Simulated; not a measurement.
# SiPH₃ (triplet): correlated methods under varied settings at a displaced geometry (v2)

Aim: run SiPH₃ (triplet) at one geometry under a spread of methods and options, and see what each costs and gives.

Computed with an electronic-structure code, Gaussian basis. Level: the settings change from run to run.

17 further runs of the same task are left out: 8 that didn't finish, 9 set aside as unsound or not needed. Runs told in other sessions of the task aren't counted.

## (1) The system

The geometry is a PBE0/def2-TZVP stationary point (not a proven minimum) with its atoms shifted at random (size 0.100 Å).

5 atoms, charge 0, spin multiplicity 3.

Atoms are counted from 1 here; the program's logs count them from 0.

Bond lengths: Si1–P2 2.223 Å, Si1–H3 1.478 Å, Si1–H4 1.437 Å, P2–H5 1.394 Å. Angles: P2–Si1–H3 112.7°, P2–Si1–H4 113.7°, H3–Si1–H4 108.1°, Si1–P2–H5 103.7°.

## (2) BCCD on ROHF/cc-pVDZ

The input, in.yaml:

```yaml
crystal:
  periodic: [false, false, false]
  atoms:
    - {symbol: Si, position_ang: [-0.029663, -0.000901, 1.131551]}
    - {symbol: P, position_ang: [0.031268, 0.007473, -1.090698]}
    - {symbol: H, position_ang: [0.545902, -1.231365, 1.713454]}
    - {symbol: H, position_ang: [0.629025, 1.126186, 1.731669]}
    - {symbol: H, position_ang: [-1.309248, -0.099346, -1.458056]}
basis:
  gaussian: {orbitals: cc-pVDZ, point_charges: [{charge: 1.00, position_ang: [4.311, 0.470, 0.194]}]}
magnetization: {spin_polarized: false, initial_magnetization: 2}
correlation: {method: bccd, electrons: outside_noble_gas, diis_vectors: 12}
```

On the command line:

```sh
$ dft run in.yaml --threads 1 --pin off --events-out ev --progress --plain --max-ram 2393MiB
```

The program printed, cut to the lines that bear on the results:

```text
Functional definition: HF
  name "HF"
  cite "Fock, Z. Phys. 61, 126 (1930) doi:10.1007/BF01340294"
  parent pbe
[...]
507 factors; integrals over basis functions are off by at most 9.2e-4 eV
[...]
mean field -17180.03382234 eV, -631.3545979259 hartree, gradient 6.9e-6 eV, S^2 2.000000; 1 other end points of the search recorded, 0 dependent functions left out
[...]
determinant -17180.03382234 eV, -631.3545979259 hartree, with singles and doubles -17186.32251433 eV, -631.5857030937 hartree
determinant -17177.87806523 eV, -631.2753753134 hartree, with singles and doubles -17184.12813025 eV, -631.5050609661 hartree
10 core orbitals not correlated: weight in the atoms' cores, before any rotation towards them, 1.000 or more for the frozen orbitals, at most 0.000 for the correlated occupied ones
reference -17180.03382234 eV, -631.3545979259 hartree; 7, 5 occupied and 34, 36 virtual orbitals, 507 factors
second order -5.08781809 eV of doubles, -0.09380673 eV of singles
cycle   1  -6.28742647 eV  change    1.3e-3 eV  update   5.7e-3
[...]
cycle  10  -6.28503746 eV  change    2.3e-7 eV  update   8.5e-6
Total energy: -17186.31885980 eV, -631.5855687924 hartree
```

Wall time 2.1 s (1 thread of Arm Neoverse V2, shared host).

From the report: correlation -6.2850 eV; largest double amplitude 0.03.

## (3) HF (UHF)/def2-SVP

The input, in.yaml:

```yaml
crystal:
  periodic: [false, false, false]
  atoms:
    - {symbol: Si, position_ang: [-0.029663, -0.000901, 1.131551]}
    - {symbol: P, position_ang: [0.031268, 0.007473, -1.090698]}
    - {symbol: H, position_ang: [0.545902, -1.231365, 1.713454]}
    - {symbol: H, position_ang: [0.629025, 1.126186, 1.731669]}
    - {symbol: H, position_ang: [-1.309248, -0.099346, -1.458056]}
basis:
  gaussian: {orbitals: def2-SVP}
magnetization: {spin_polarized: true, initial_magnetization: 2}
hamiltonian: {xc: hf}
accuracy: high
output: {forces: true, orbitals: {seedname: orbitals}}
```

The command is unchanged.

The program printed, cut to the lines that bear on the results:

```text
Functional definition: HF
  name "HF"
  cite "Fock, Z. Phys. 61, 126 (1930) doi:10.1007/BF01340294"
  parent pbe
[...]
985 factors; integrals over basis functions are off by at most 3.6e-9 eV
[...]
mean field -17174.59673959 eV, -631.1547888200 hartree, gradient 1.4e-8 eV, S^2 2.017196; 0 other end points of the search recorded, 0 dependent functions left out
[...]
reference -17174.59673959 eV, -631.1547888200 hartree; 17, 15 occupied and 34, 36 virtual orbitals, 985 factors
Total energy: -17174.59673959 eV, -631.1547888200 hartree
Atom 0 at    -0.029663    -0.000901     1.131551 Å, force    -0.999292    -0.727958     0.516296 eV/Å
Atom 1 at     0.031268     0.007473    -1.090698 Å, force     0.919151     0.056039    -0.886363 eV/Å
Atom 2 at     0.545902    -1.231365     1.713454 Å, force     0.115002    -0.139720    -0.093714 eV/Å
Atom 3 at     0.629025     1.126186     1.731669 Å, force     0.504008     0.826956     0.218573 eV/Å
Atom 4 at    -1.309248    -0.099346    -1.458056 Å, force    -0.538869    -0.015317     0.245209 eV/Å
Dipole moment:    -0.169141     0.007176     0.073519 e Å
```

It took 0.9 s on 1 thread of Arm Neoverse V2, shared host.

From the report: ⟨S²⟩ of the determinant 2.017 (pure triplet: 2.00).

## (4) MRCISD+Q(relaxed)(6,4)/6-31G

in.yaml, as its differences from that of step 3:

```diff
@@ -9,6 +9,4 @@
 basis:
-  gaussian: {orbitals: def2-SVP}
-magnetization: {spin_polarized: true, initial_magnetization: 2}
-hamiltonian: {xc: hf}
-accuracy: high
-output: {forces: true, orbitals: {seedname: orbitals}}
+  gaussian: {orbitals: 6-31G}
+magnetization: {spin_polarized: false, initial_magnetization: 2}
+correlation: {method: fic_mrcisd_q_relaxed, electrons: valence, active_space: {window: {electrons: 6, orbitals: 4}}}
```

Launched as before.

The program printed, cut to the lines that bear on the results:

```text
Functional definition: HF
  name "HF"
  cite "Fock, Z. Phys. 61, 126 (1930) doi:10.1007/BF01340294"
  parent pbe
[...]
376 factors; integrals over basis functions are off by at most 2.4e-4 eV
[...]
mean field -17177.00720085 eV, -631.2433716375 hartree, gradient 2.3e-6 eV, S^2 2.000000; 0 other end points of the search recorded, 0 dependent functions left out
reference -17177.00720085 eV, -631.2433716375 hartree; 17, 15 occupied and 15, 17 virtual orbitals, 376 factors
state -17177.00922724 eV, -631.2434461061 hartree
contracted CI cycle   1: correlation 0.00000000 eV, 0.0000000000 hartree, residual 1.13e1 eV
contracted CI cycle   2: correlation -2.81537815 eV, -0.1034632387 hartree, residual 1.99e0 eV
contracted CI cycle   3: correlation -2.92685099 eV, -0.1075597899 hartree, residual 7.13e-1 eV
contracted CI cycle   4: correlation -2.94159196 eV, -0.1081015105 hartree, residual 2.03e-1 eV
contracted CI cycle   5: correlation -2.94272843 eV, -0.1081432752 hartree, residual 6.26e-2 eV
contracted CI cycle   6: correlation -2.94284877 eV, -0.1081476975 hartree, residual 2.19e-2 eV
contracted CI cycle   7: correlation -2.94286419 eV, -0.1081482641 hartree, residual 6.43e-3 eV
contracted CI cycle   8: correlation -2.94286546 eV, -0.1081483109 hartree, residual 1.84e-3 eV
contracted CI cycle   9: correlation -2.94286557 eV, -0.1081483148 hartree, residual 5.70e-4 eV
state -17177.00922724 eV, -631.2434461061 hartree; corrected -17180.18860379 eV, -631.3602860391 hartree
Total energy: -17180.18860379 eV, -631.3602860391 hartree
```

It took 0.75 s on 1 thread of Arm Neoverse V2, shared host.

From the report: 16 determinants; active occupations 2.00, 2.00, 1.00, 1.00.

## (5) MRCISD+Q(relaxed)(10,6)/STO-3G

in.yaml, as its differences from that of step 4:

```diff
@@ -9,4 +9,4 @@
 basis:
-  gaussian: {orbitals: 6-31G}
+  gaussian: {orbitals: STO-3G}
 magnetization: {spin_polarized: false, initial_magnetization: 2}
-correlation: {method: fic_mrcisd_q_relaxed, electrons: valence, active_space: {window: {electrons: 6, orbitals: 4}}}
+correlation: {method: fic_mrcisd_q_relaxed, electrons: outside_noble_gas, active_space: {window: {electrons: 10, orbitals: 6}, states: [{multiplicity: 3, weights: [0.5, 0.5, 1]}]}}
```

The command is unchanged.

The program printed:

```text
Functional definition: HF
  name "HF"
  cite "Fock, Z. Phys. 61, 126 (1930) doi:10.1007/BF01340294"
  parent pbe
  exchange = exact_x
  correlation = 0
353 factors; integrals over basis functions are off by at most 2.6e-8 eV
mean field evaluation 1: about -16984.3497 eV, gradient 6.3e0 eV
mean field evaluation 2: about -16984.3627 eV, gradient 6.3e0 eV
mean field evaluation 4: about -16984.8046 eV, gradient 3.9e-1 eV
mean field evaluation 8: about -16984.8059 eV, gradient 1.7e-6 eV
mean field -16984.80586125 eV, -624.1801026860 hartree, gradient 6.8e-6 eV, S^2 2.000000; 0 other end points of the search recorded, 0 dependent functions left out
reference -16984.80586125 eV, -624.1801026860 hartree; 17, 15 occupied and 4, 6 virtual orbitals, 353 factors
state -16984.60139888 eV, -624.1725888325 hartree
state -16981.40013906 eV, -624.0549447041 hartree
state -16979.08441985 eV, -623.9698435927 hartree
contracted CI cycle   1: correlation 0.00000000 eV, 0.0000000000 hartree, residual 8.74e0 eV
contracted CI cycle   2: correlation -2.09400752 eV, -0.0769533570 hartree, residual 2.06e0 eV
contracted CI cycle   3: correlation -2.21761339 eV, -0.0814957889 hartree, residual 5.21e-1 eV
contracted CI cycle   4: correlation -2.22538614 eV, -0.0817814321 hartree, residual 1.66e-1 eV
contracted CI cycle   5: correlation -2.22623626 eV, -0.0818126734 hartree, residual 5.25e-2 eV
contracted CI cycle   6: correlation -2.22631686 eV, -0.0818156357 hartree, residual 1.68e-2 eV
contracted CI cycle   7: correlation -2.22632595 eV, -0.0818159697 hartree, residual 4.72e-3 eV
contracted CI cycle   8: correlation -2.22632664 eV, -0.0818159950 hartree, residual 1.20e-3 eV
state -16984.60139888 eV, -624.1725888325 hartree; corrected -16986.99180826 eV, -624.2604347569 hartree
contracted CI cycle   1: correlation 0.00000000 eV, 0.0000000000 hartree, residual 8.58e0 eV
contracted CI cycle   2: correlation -2.08415194 eV, -0.0765911711 hartree, residual 1.96e0 eV
contracted CI cycle   3: correlation -2.19752365 eV, -0.0807575047 hartree, residual 4.48e-1 eV
contracted CI cycle   4: correlation -2.20252040 eV, -0.0809411319 hartree, residual 1.77e-1 eV
contracted CI cycle   5: correlation -2.20363508 eV, -0.0809820956 hartree, residual 7.41e-2 eV
contracted CI cycle   6: correlation -2.20350964 eV, -0.0809774855 hartree, residual 6.78e-2 eV
contracted CI cycle   7: correlation -2.20357153 eV, -0.0809797600 hartree, residual 3.70e-2 eV
contracted CI cycle   8: correlation -2.20360995 eV, -0.0809811719 hartree, residual 1.04e-2 eV
contracted CI cycle   9: correlation -2.20361390 eV, -0.0809813171 hartree, residual 4.04e-3 eV
contracted CI cycle  10: correlation -2.20361452 eV, -0.0809813400 hartree, residual 1.57e-3 eV
state -16981.40013906 eV, -624.0549447041 hartree; corrected -16983.77335125 eV, -624.1421586434 hartree
contracted CI cycle   1: correlation -0.00000000 eV, -0.0000000000 hartree, residual 9.05e0 eV
contracted CI cycle   2: correlation -2.39642787 eV, -0.0880670998 hartree, residual 2.67e0 eV
contracted CI cycle   3: correlation -2.62326460 eV, -0.0964031959 hartree, residual 7.55e-1 eV
contracted CI cycle   4: correlation -2.64397754 eV, -0.0971643826 hartree, residual 3.11e-1 eV
contracted CI cycle   5: correlation -2.64759222 eV, -0.0972972195 hartree, residual 1.73e-1 eV
contracted CI cycle   6: correlation -2.66345319 eV, -0.0978800995 hartree, residual 2.74e0 eV
contracted CI cycle   7: correlation -2.66836422 eV, -0.0980605765 hartree, residual 2.52e0 eV
contracted CI cycle   8: correlation -2.66587954 eV, -0.0979692659 hartree, residual 1.65e0 eV
contracted CI cycle   9: correlation -2.64368215 eV, -0.0971535270 hartree, residual 5.56e-1 eV
contracted CI cycle  10: correlation -2.64407153 eV, -0.0971678365 hartree, residual 2.98e-1 eV
contracted CI cycle  11: correlation -2.64391933 eV, -0.0971622433 hartree, residual 4.89e-1 eV
contracted CI cycle  12: correlation -2.65099072 eV, -0.0974221120 hartree, residual 5.56e-1 eV
contracted CI cycle  13: correlation -2.63238766 eV, -0.0967384622 hartree, residual 9.73e-1 eV
contracted CI cycle  14: correlation -2.64460924 eV, -0.0971875970 hartree, residual 3.03e-1 eV
contracted CI cycle  15: correlation -2.64421824 eV, -0.0971732279 hartree, residual 1.72e-1 eV
contracted CI cycle  16: correlation -2.64518056 eV, -0.0972085925 hartree, residual 1.60e-1 eV
contracted CI cycle  17: correlation -2.64630663 eV, -0.0972499751 hartree, residual 1.65e-1 eV
contracted CI cycle  18: correlation -2.64554024 eV, -0.0972218105 hartree, residual 3.31e-1 eV
contracted CI cycle  19: correlation -2.64586066 eV, -0.0972335858 hartree, residual 6.33e-1 eV
contracted CI cycle  20: correlation -2.64481694 eV, -0.0971952298 hartree, residual 1.38e-1 eV
contracted CI cycle  21: correlation -2.64526640 eV, -0.0972117473 hartree, residual 8.54e-2 eV
contracted CI cycle  22: correlation -2.64541768 eV, -0.0972173067 hartree, residual 6.60e-2 eV
contracted CI cycle  23: correlation -2.64534627 eV, -0.0972146823 hartree, residual 1.17e-1 eV
contracted CI cycle  24: correlation -2.64393838 eV, -0.0971629432 hartree, residual 3.62e-1 eV
contracted CI cycle  25: correlation -2.64508631 eV, -0.0972051290 hartree, residual 7.59e-2 eV
contracted CI cycle  26: correlation -2.64533622 eV, -0.0972143131 hartree, residual 6.88e-2 eV
contracted CI cycle  27: correlation -2.64529753 eV, -0.0972128911 hartree, residual 2.93e-2 eV
contracted CI cycle  28: correlation -2.64532965 eV, -0.0972140717 hartree, residual 3.53e-2 eV
contracted CI cycle  29: correlation -2.64440339 eV, -0.0971800322 hartree, residual 6.14e-1 eV
contracted CI cycle  30: correlation -2.64591078 eV, -0.0972354278 hartree, residual 7.10e-1 eV
contracted CI cycle  31: correlation -2.64513115 eV, -0.0972067768 hartree, residual 2.67e-1 eV
contracted CI cycle  32: correlation -2.64529060 eV, -0.0972126364 hartree, residual 1.95e-2 eV
contracted CI cycle  33: correlation -2.64530685 eV, -0.0972132338 hartree, residual 1.92e-2 eV
contracted CI cycle  34: correlation -2.64532928 eV, -0.0972140580 hartree, residual 3.25e-2 eV
contracted CI cycle  35: correlation -2.64531930 eV, -0.0972136911 hartree, residual 4.07e-2 eV
contracted CI cycle  36: correlation -2.64541426 eV, -0.0972171808 hartree, residual 9.02e-2 eV
contracted CI cycle  37: correlation -2.64524917 eV, -0.0972111139 hartree, residual 5.01e-2 eV
contracted CI cycle  38: correlation -2.64528829 eV, -0.0972125516 hartree, residual 1.50e-2 eV
contracted CI cycle  39: correlation -2.64531481 eV, -0.0972135262 hartree, residual 6.22e-2 eV
contracted CI cycle  40: correlation -2.64529739 eV, -0.0972128862 hartree, residual 1.11e-2 eV
contracted CI cycle  41: correlation -2.64529986 eV, -0.0972129768 hartree, residual 8.67e-3 eV
contracted CI cycle  42: correlation -2.64528281 eV, -0.0972123501 hartree, residual 3.90e-2 eV
contracted CI cycle  43: correlation -2.64529373 eV, -0.0972127516 hartree, residual 1.19e-2 eV
contracted CI cycle  44: correlation -2.64529612 eV, -0.0972128395 hartree, residual 1.08e-2 eV
contracted CI cycle  45: correlation -2.64529064 eV, -0.0972126381 hartree, residual 2.16e-2 eV
contracted CI cycle  46: correlation -2.64529652 eV, -0.0972128541 hartree, residual 4.77e-3 eV
contracted CI cycle  47: correlation -2.64529718 eV, -0.0972128785 hartree, residual 3.52e-3 eV
contracted CI cycle  48: correlation -2.64530112 eV, -0.0972130231 hartree, residual 2.51e-2 eV
contracted CI cycle  49: correlation -2.64529944 eV, -0.0972129613 hartree, residual 9.73e-3 eV
contracted CI cycle  50: correlation -2.64529592 eV, -0.0972128319 hartree, residual 6.88e-3 eV
contracted CI cycle  51: correlation -2.64529692 eV, -0.0972128689 hartree, residual 2.86e-3 eV
contracted CI cycle  52: correlation -2.64529666 eV, -0.0972128594 hartree, residual 1.17e-2 eV
contracted CI cycle  53: correlation -2.64529698 eV, -0.0972128709 hartree, residual 2.71e-3 eV
contracted CI cycle  54: correlation -2.64529708 eV, -0.0972128747 hartree, residual 3.16e-3 eV
contracted CI cycle  55: correlation -2.64529732 eV, -0.0972128834 hartree, residual 2.13e-3 eV
contracted CI cycle  56: correlation -2.64529678 eV, -0.0972128637 hartree, residual 1.12e-2 eV
contracted CI cycle  57: correlation -2.64529688 eV, -0.0972128674 hartree, residual 5.70e-3 eV
contracted CI cycle  58: correlation -2.64529688 eV, -0.0972128674 hartree, residual 6.00e-3 eV
contracted CI cycle  59: correlation -2.64529717 eV, -0.0972128781 hartree, residual 1.25e-3 eV
contracted CI cycle  60: correlation -2.64529720 eV, -0.0972128790 hartree, residual 7.63e-4 eV
contracted CI cycle  61: correlation -2.64529721 eV, -0.0972128795 hartree, residual 9.28e-4 eV
contracted CI cycle  62: correlation -2.64529718 eV, -0.0972128783 hartree, residual 1.63e-3 eV
contracted CI cycle  63: correlation -2.64529727 eV, -0.0972128817 hartree, residual 1.66e-3 eV
contracted CI cycle  64: correlation -2.64529682 eV, -0.0972128651 hartree, residual 7.06e-3 eV
contracted CI cycle  65: correlation -2.64529718 eV, -0.0972128782 hartree, residual 1.12e-3 eV
contracted CI cycle  66: correlation -2.64529718 eV, -0.0972128781 hartree, residual 7.30e-4 eV
contracted CI cycle  67: correlation -2.64529718 eV, -0.0972128784 hartree, residual 9.34e-4 eV
contracted CI cycle  68: correlation -2.64529720 eV, -0.0972128790 hartree, residual 6.59e-4 eV
contracted CI cycle  69: correlation -2.64529729 eV, -0.0972128822 hartree, residual 5.97e-3 eV
contracted CI cycle  70: correlation -2.64529729 eV, -0.0972128822 hartree, residual 5.84e-3 eV
contracted CI cycle  71: correlation -2.64529719 eV, -0.0972128786 hartree, residual 1.25e-3 eV
contracted CI cycle  72: correlation -2.64529717 eV, -0.0972128780 hartree, residual 7.90e-4 eV
contracted CI cycle  73: correlation -2.64529718 eV, -0.0972128784 hartree, residual 3.18e-4 eV
contracted CI cycle  74: correlation -2.64529719 eV, -0.0972128786 hartree, residual 2.55e-4 eV
contracted CI cycle  75: correlation -2.64529719 eV, -0.0972128786 hartree, residual 2.86e-4 eV
contracted CI cycle  76: correlation -2.64529719 eV, -0.0972128788 hartree, residual 4.73e-4 eV
contracted CI cycle  77: correlation -2.64529717 eV, -0.0972128781 hartree, residual 1.06e-3 eV
contracted CI cycle  78: correlation -2.64529718 eV, -0.0972128783 hartree, residual 4.80e-4 eV
state -16979.08441985 eV, -623.9698435927 hartree; corrected -16982.04593339 eV, -624.0786772077 hartree
WARN: 1 active orbitals are nearly empty or full. The corrections depend on them more than the energy does, and are more stable in an active space without them
Total energy: -16983.71425657 eV, -624.1399869540 hartree
```

It took 1.3 s on 1 thread of Arm Neoverse V2, shared host.

From the report: 36 determinants; active occupations (of the averaged states) 2.00, 2.00, 1.98, 1.50, 1.27, 1.25. The report marks this result as in doubt.

## (6) CCSD on UHF/cc-pVDZ

The input, in.yaml:

```yaml
crystal:
  periodic: [false, false, false]
  atoms:
    - {symbol: Si, position_ang: [-0.029663, -0.000901, 1.131551]}
    - {symbol: P, position_ang: [0.031268, 0.007473, -1.090698]}
    - {symbol: H, position_ang: [0.545902, -1.231365, 1.713454]}
    - {symbol: H, position_ang: [0.629025, 1.126186, 1.731669]}
    - {symbol: H, position_ang: [-1.309248, -0.099346, -1.458056]}
basis:
  gaussian: {orbitals: cc-pVDZ, fitting: {mean_field: def2-universal-jkfit}}
magnetization: {spin_polarized: true, initial_magnetization: 2}
correlation: {method: ccsd, electrons: valence}
output: {forces: true}
```

Same command.

The program printed, cut to the lines that bear on the results:

```text
Functional definition: HF
  name "HF"
  cite "Fock, Z. Phys. 61, 126 (1930) doi:10.1007/BF01340294"
  parent pbe
[...]
310 factors; integrals over basis functions are off by at most 3.8e-1 eV
[...]
mean field -17180.05353569 eV, -631.3553223780 hartree, gradient 1.4e-6 eV, S^2 2.018496; 1 other end points of the search recorded, 0 dependent functions left out
determinant -17180.05353569 eV, -631.3553223780 hartree, with singles and doubles -17186.18801591 eV, -631.5807603681 hartree
determinant -17177.99091165 eV, -631.2795223426 hartree, with singles and doubles -17184.08187228 eV, -631.5033610173 hartree
10 core orbitals not correlated: weight in the atoms' cores, before any rotation towards them, 1.000 or more for the frozen orbitals, at most 0.000 for the correlated occupied ones
reference -17180.05353569 eV, -631.3553223780 hartree; 7, 5 occupied and 34, 36 virtual orbitals, 310 factors
second order -4.99797783 eV of doubles, -0.00000000 eV of singles
cycle   1  -6.13458798 eV  change   -1.1e-4 eV  update   8.4e-4
[...]
cycle  10  -6.13482745 eV  change   -1.9e-6 eV  update   9.3e-7
[...]
Total energy: -17186.18836314 eV, -631.5807731284 hartree
Atom 0 at    -0.029663    -0.000901     1.131551 Å, force    -1.177809    -0.687583     0.338796 eV/Å
Atom 1 at     0.031268     0.007473    -1.090698 Å, force     1.286959     0.070848    -0.819182 eV/Å
Atom 2 at     0.545902    -1.231365     1.713454 Å, force     0.214716    -0.310491     0.013630 eV/Å
Atom 3 at     0.629025     1.126186     1.731669 Å, force     0.594391     0.963620     0.329649 eV/Å
Atom 4 at    -1.309248    -0.099346    -1.458056 Å, force    -0.918257    -0.036394     0.137107 eV/Å
Dipole moment:    -0.129594     0.006705     0.009847 e Å
```

Run time: 2.7 s. Hardware: 1 thread of Arm Neoverse V2, shared host.

From the report: ⟨S²⟩ of the determinant 2.018 (pure triplet: 2.00); correlation -6.1348 eV; T1 0.018; largest double amplitude 0.03.

(Continued in part 2 of 2.)
